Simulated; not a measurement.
With PBE (plane waves, PAW), Al2Se3 in the monoclinic phase (Cc; Pearson symbol mS20) relaxes to a = 11.954 Å, b = 6.842 Å, c = 7.432 Å, β = 121.0°. Al on 4a has 4 nearest neighbours from 2.33 Å (tetrahedral); Al on 4a has 4 nearest neighbours from 2.34 Å (tetrahedral); Se on 4a has 2 nearest neighbours from 2.33 Å (bent); Se on 4a has 3 nearest neighbours from 2.46 Å (trigonal pyramidal). Against the elements it lies at -0.84 eV/atom, with no fitted shifts.

It is gapped at this level: 1.80 eV (smallest direct gap 1.82 eV).

Measured, for comparison: gap (eV) 3.10 [compiled measured gap; temperature not stated; as given in Manish Kothakonda, Aaron D. Kaplan, Eric B. Isaacs et al., ACS Materials Au (2022), arXiv:2208.02841] against 1.80 (no spin–orbit coupling). The calculation is for a static lattice.

The workflow started from a Materials Project entry (that database holds measured and hypothetical structures alike); the Crystallography Open Database files this formula in space group No. 9, but the cells were not matched. Whether it is the stable phase at ambient conditions was not checked. The PBE relaxation kept the symmetry of its start; its stability against distortions is not shown here. The references are the lowest solids computed at this level, not always the standard phases. Spin–orbit coupling is left out wherever it is not named.

Potentials: the later of the program's two PAW sets.
